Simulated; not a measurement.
**Property card for Mg**

Mg:
```xyz
2
Lattice="3.1466 0.0000 0.0000 -1.5733 2.7251 0.0000 0.0000 0.0000 5.0383" Properties=species:S:1:pos:R:3 pbc="T T T"
Mg     0.0000     1.8167     3.7787
Mg     1.5733     0.9084     1.2596
```

Space group P6_3/mmc (No. 194), hcp (Mg type); conventional cell a = 3.147 Å, b = 3.147 Å, c = 5.038 Å, α = 90.00°, β = 90.00°, γ = 120.00°.

Method: DFT-LDA with PAW potentials. Structure relaxed to zero pressure with the same functional. Other levels are named where they apply.

Cell and energy:

```yaml
volume_per_atom: 21.60 Å³
density: 1.87 g/cm³
```

Electronic structure:

```yaml
electronic_character: metallic (no gap)
Density of states at the Fermi level: 0.40 states/eV per atom (mean over ±0.08 eV)
```

Mechanics:

```yaml
Bulk modulus (Birch–Murnaghan fit): 39.6 GPa
Pressure derivative B′: 4.1
Elastic constants (relaxed ions, GPa): C11 = 66.8, C12 = 27.9, C13 = 23.5, C33 = 75.7, C44 = 20.2
mechanical_stability: stable (all eigenvalues of C positive)
hill_bulk_and_shear_moduli: 39.9 and 20.9 GPa
Young's modulus: 53.3 GPa
Poisson's ratio: 0.28
debye_temperature_from_the_elastic_constants: 398 K
```

Measured values beside these (the calculation is for a static lattice, so differences also hold thermal and zero-point effects unless the basis says static lattice):

```tsv
quantity	measured	LDA	basis and source
V (Å³/atom)	22.65	21.60	static lattice; 0 K; as given in K. Lejaeghere, V. Van Speybroeck, G. Van Oost et al., Critical reviews in solid state and materials sciences (2013), arXiv:1204.2733
B₀ (GPa)	38.6	39.6	static lattice; 0 K; as given in K. Lejaeghere, V. Van Speybroeck, G. Van Oost et al., Critical reviews in solid state and materials sciences (2013), arXiv:1204.2733
C11 (GPa)	63.5	66.8	0 K or low temperature; 0 K; extrapolated to 0 K; zero-point effects included; as given in arXiv:2305.03577
C12 (GPa)	25.9	27.9	0 K or low temperature; 0 K; extrapolated to 0 K; zero-point effects included; as given in arXiv:2305.03577
C13 (GPa)	21.7	23.5	0 K or low temperature; 0 K; extrapolated to 0 K; zero-point effects included; as given in arXiv:2305.03577
C33 (GPa)	66.5	75.7	0 K or low temperature; 0 K; extrapolated to 0 K; zero-point effects included; as given in arXiv:2305.03577
C44 (GPa)	18.4	20.2	0 K or low temperature; 0 K; extrapolated to 0 K; zero-point effects included; as given in arXiv:2305.03577
```

The cell was relaxed with LDA under the symmetry of its start. As this level gives no gap, shear constants depend on the k-mesh and smearing (Fermi–Dirac, 0.1 eV here). Axis ratios of metals converge slowly with the k-mesh, so a and c are less sure than the volume. On the denser mesh and wider smearing of the elastic run this cell carries a stress of 0.5 GPa.

Potentials: the later of the program's two PAW sets.
